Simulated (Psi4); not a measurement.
# B3LYP/6-31G(d) (Cartesian functions) run of CH5N (methylamine)

Aim: the vertical electron affinity of CH5N (methylamine) at B3LYP/6-31G* (Cartesian functions), from 2 runs. 

Program for the calculation: Psi4 1.11.

1 further run of the same task is left out (set aside as unsound or not needed).

**Experimental background.**

NIST CCCBDB quotes, for the gas: dipole moment 1.31 D.

How close the calculation comes is told below.

### 1 The system as given

CH5N: 7 atoms, total charge 0, spin state singlet. SMILES: `CN`. The coordinates come from a PBE0-D4/def2-TZVP relaxation.

Bond lengths: C1–N2 1.453 Å, C1–H3 1.100 Å, C1–H4 1.092 Å, C1–H5 1.092 Å, N2–H6 1.012 Å, N2–H7 1.012 Å. Angles: C1–N2–H6 110.6°, C1–N2–H7 110.6°, N2–C1–H3 115.4°, N2–C1–H4 109.4°, N2–C1–H5 109.4°, H6–N2–H7 106.7°, H3–C1–H4 107.7°, H3–C1–H5 107.7°, H4–C1–H5 106.9°.

### 2 The energy at B3LYP/6-31G(d) (Cartesian functions)

Input file ch5n.dat:

```
memory 1.6 GB

molecule m {
  0 1
  C     -0.473800    -0.138400    -0.281500
  N      0.801600     0.390900     0.170500
  H     -0.984400    -0.806400     0.427500
  H     -0.327200    -0.690700    -1.212500
  H     -1.150500     0.689300    -0.505500
  H      1.448000    -0.360600     0.373500
  H      0.686300     0.915800     1.027900
  symmetry c1
}

set globals {
  basis 6-31G*
  puream false
  e_convergence 1e-09
  d_convergence 1e-08
  scf_type pk
  dft_radial_points 99
  dft_spherical_points 590
}

e, wfn = energy("b3lyp", return_wfn=True)
oeprop(wfn, "QUADRUPOLE", "MULLIKEN_CHARGES", "WIBERG_LOWDIN_INDICES")
```

Launch:

```bash
$ psi4 ch5n.dat ch5n.out -n 1
```

ch5n.out:

```text
[...]
  Running in c1 symmetry.
[...]
  Nuclear repulsion =   42.140878598199343
[...]
  Multiplicity = 1
[...]
  Nalpha       = 9
  Nbeta        = 9
[...]
    Number of basis functions: 40
[...]
   @RKS iter   1:   -95.60731341520032   -1.92566e-01   1.80244e-02 DIIS/ADIIS
[...]
   @RKS iter  10:   -95.85299452186990   -1.98952e-13   2.44912e-09 DIIS
[...]
    Orbital Energies [Eh]
    ---------------------
    Doubly Occupied:
       1A    -14.305464     2A    -10.195969     3A     -0.870691
       4A     -0.655270     5A     -0.486292     6A     -0.435179
       7A     -0.398223     8A     -0.363623     9A     -0.225352
[...]
  @RKS Final Energy:   -95.85299452186990
   => Energetics <=
    Nuclear Repulsion Energy =             42.1408785981993432
    One-Electron Energy =                -211.8450684677113145
    Two-Electron Energy =                  85.3573175148108589
    DFT Exchange-Correlation Energy =     -11.5061221671687903
    Empirical Dispersion Energy =           0.0000000000000000
    VV10 Nonlocal Energy =                  0.0000000000000000
    Total Energy =                        -95.8529945218699027
[...]
 Multipole Moments:
 ------------------------------------------------------------------------------------
     Multipole            Electronic (a.u.)      Nuclear  (a.u.)        Total (a.u.)
 ------------------------------------------------------------------------------------
 L = 1.  Multiply by 2.5417464519 to convert [e a0] to [Debye]
 Dipole X            :          0.9454108           -1.0956830           -0.1502722
 Dipole Y            :          0.4624531           -0.7749266           -0.3124734
 Dipole Z            :          0.1984974            0.2360722            0.4345695
 Magnitude           :                                                    0.5559425
 L = 2.  Multiply by 1.3450342976 to convert [e a0^2] to [Debye ang]
 Quadrupole XX       :        -47.8997972           37.4964669          -10.4033304
 Quadrupole XY       :        -10.8722025            9.6741715           -1.1980310
[...]
  Mulliken Charges: (a.u.)
   Center  Symbol    Alpha    Beta     Spin     Total
       1     C     3.15322  3.15322  0.00000 -0.30644
       2     N     3.85456  3.85456  0.00000 -0.70911
       3     H     0.44019  0.44019  0.00000  0.11961
       4     H     0.42394  0.42394  0.00000  0.15213
       5     H     0.42393  0.42393  0.00000  0.15215
       6     H     0.35208  0.35208  0.00000  0.29584
       7     H     0.35209  0.35209  0.00000  0.29582
   Total alpha =  9.00000, Total beta =  9.00000, Total charge =  0.00000
  Wiberg Bond Indices using Orthogonal Lowdin Orbitals:
[...]
```

Run time: 7.2 s. Hardware: 1 thread of AMD EPYC 9R45 (Zen 5), shared host; peak memory 0.68 GiB.

### 3 The doublet anion

Input file job.dat:

```
memory 1600 MB

molecule {
  -1 2
  C     -0.89535224    -0.26153810    -0.53195790
  N      1.51480446     0.73869394     0.32219830
  H     -1.86024640    -1.52387515     0.80785792
  H     -0.61831839    -1.30523383    -2.29129293
  H     -2.17412991     1.30258822    -0.95525656
  H      2.73632343    -0.68143524     0.70581271
  H      1.29691904     1.73061118     1.94244948
  units au
  symmetry c1
  no_reorient
  no_com
}

set globals {
  basis 6-31G*
  reference uks
  puream false
  e_convergence 1e-09
  d_convergence 1e-08
  scf_type pk
  dft_radial_points 99
  dft_spherical_points 590
  maxiter 200
}

e, wfn = energy('b3lyp', return_wfn=True)
oeprop(wfn, 'DIPOLE', 'MULLIKEN_CHARGES', 'QUADRUPOLE')
```

Launch:

```bash
$ psi4 job.dat job.out -n 1
```

job.out, shortened:

```text
[...]
  Running in c1 symmetry.
[...]
  Nuclear repulsion =   42.140878610050962
[...]
  Multiplicity = 2
[...]
  Nalpha       = 10
  Nbeta        = 9
[...]
    Number of basis functions: 40
[...]
   @UKS iter   1:   -95.22630181555348    1.88445e-01   2.35790e-02 ADIIS/DIIS
[...]
   @UKS iter  13:   -95.68421789595352   -1.05160e-12   6.53421e-09 DIIS
[...]
   @S^2 Observed:                7.511395272E-01
[...]
  @UKS Final Energy:   -95.68421789595352
   => Energetics <=
    Nuclear Repulsion Energy =             42.1408786100509616
    One-Electron Energy =                -216.1535494123307899
    Two-Electron Energy =                  90.0277227998605838
    DFT Exchange-Correlation Energy =     -11.6992698935342627
    Empirical Dispersion Energy =           0.0000000000000000
    VV10 Nonlocal Energy =                  0.0000000000000000
    Total Energy =                        -95.6842178959535232
[...]
 Multipole Moments:
 ------------------------------------------------------------------------------------
     Multipole            Electronic (a.u.)      Nuclear  (a.u.)        Total (a.u.)
 ------------------------------------------------------------------------------------
 L = 1.  Multiply by 2.5417464519 to convert [e a0] to [Debye]
 Dipole X            :         -5.4218094            4.6120655           -0.8097439
 Dipole Y            :         -3.4740906            3.1242842           -0.3498065
 Dipole Z            :          0.4665637           -0.7267887           -0.2602250
 Magnitude           :                                                    0.9196558
 L = 2.  Multiply by 1.3450342976 to convert [e a0^2] to [Debye ang]
 Quadrupole XX       :        -55.8853736           38.6115017          -17.2738718
 Quadrupole XY       :        -11.1813467           10.4275232           -0.7538236
[...]
  Mulliken Charges: (a.u.)
   Center  Symbol    Alpha    Beta     Spin     Total
       1     C     3.08619  3.06269  0.02350 -0.14889
       2     N     3.65831  3.81101 -0.15270 -0.46932
       3     H     0.61274  0.47377  0.13897 -0.08651
       4     H     0.57451  0.46789  0.10662 -0.04241
       5     H     0.57446  0.46789  0.10657 -0.04235
       6     H     0.74687  0.35837  0.38850 -0.10523
       7     H     0.74692  0.35837  0.38855 -0.10529
   Total alpha = 10.00000, Total beta =  9.00000, Total charge = -1.00000
    Psi4 run time: 0:00:11.76
```

Run time: 13 s. Hardware: 1 thread of AMD EPYC 9R45 (Zen 5), shared host; peak memory 0.68 GiB.

### 4 What came out

Level: B3LYP/6-31G* (Cartesian functions).

| quantity | value |
| --- | --- |
| singlet CH5N: total energy | -95.85299 Eh |
| singlet CH5N: dipole moment | 1.41 D |
| singlet CH5N: HOMO energy | -6.13 eV |
| singlet CH5N: LUMO energy | 2.36 eV |
| singlet CH5N: HOMO–LUMO gap | 8.49 eV |
| doublet anion: total energy | -95.68422 Eh |
| doublet anion: HOMO energy (highest over α and β) | 6.84 eV |
| doublet anion: LUMO energy (lowest over α and β) | 8.71 eV |
| doublet anion: ⟨S²⟩ | 0.751 |
| vertical electron affinity (to the doublet anion) | -4.593 eV |

**Reading.** The anion lies 4.59 eV (106 kcal/mol) above the neutral: the electron isn't bound at this level, and such a value depends on the basis. Without diffuse functions anions come out too high. Mulliken charges (singlet CH5N) run from -0.71 on N2 to +0.30 on H6; they depend strongly on the basis. At B3LYP/6-31G*: The measured dipole moment is 1.31 D (NIST CCCBDB); the computed value is 0.10 D (8 %) too high. Mulliken charges (doublet anion) run from -0.47 on N2 to -0.04 on H5; they depend strongly on the basis. The HOMO (doublet anion) lies at positive energy, 6.84 eV; only total energies tell whether the electron is bound.
